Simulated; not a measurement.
EuO (rock salt, space group No. 225), r²SCAN (plane waves, PAW), all energies at zero smearing, with the estimated change up to a 700 eV cutoff added, with one set of potentials and settings (totals compare only within such a set). Cell of 2 atoms (1 Eu, 1 O): -9352.272 eV.

| element | reference phase | E (eV/atom) |
|---|---|---|
| Eu | P6_3/mmc, 2 atoms in the cell, spin-polarised | -8780.2119 |
| O | C2/m, 4 atoms in the cell, spin-polarised | -566.0281 |

Formation energy per atom, worked out: (-9352.272 − 1×(-8780.2119) − 1×(-566.0281))/2 = -3.016 eV/atom (-291 kJ per mol of atoms), at 0 K, without zero-point energy or fitted corrections.

Measured, for comparison: ΔH_f (eV/atom) -3.06 [room temperature; 298 K; as given in Amanda Wang, Ryan Kingsbury, Matthew McDermott et al., Scientific Reports (2021), doi:10.1038/s41598-021-94550-5] against -3.02. The calculation is for a static lattice.

Space group Fm-3m (rock salt). The r²SCAN relaxation kept the symmetry of its start. Spin order of the final state: ferromagnetic, chosen from 4 collinear starts compared on coarse meshes (ties went to the first, and starts can fall back to one state), not a proven ground state. Textbook magnetic order: ferromagnetic. Caveat: open 4f shells can settle in a state that is not the lowest. Other orbital occupations within this spin state were not tried. No Hubbard U is applied, and the computed state is metallic, whereas real EuO is a semiconductor, so the close match with the measured value doesn't show that the electronic structure is right. The references are the lowest solids computed at this level, not always the standard phases (solids in place of the gases; for Eu a ferromagnetic hcp cell, where the real metal is bcc). Scalar-relativistic: spin–orbit coupling is off unless named, which matters more the heavier the elements.

Potentials: the later of the program's two PAW sets.
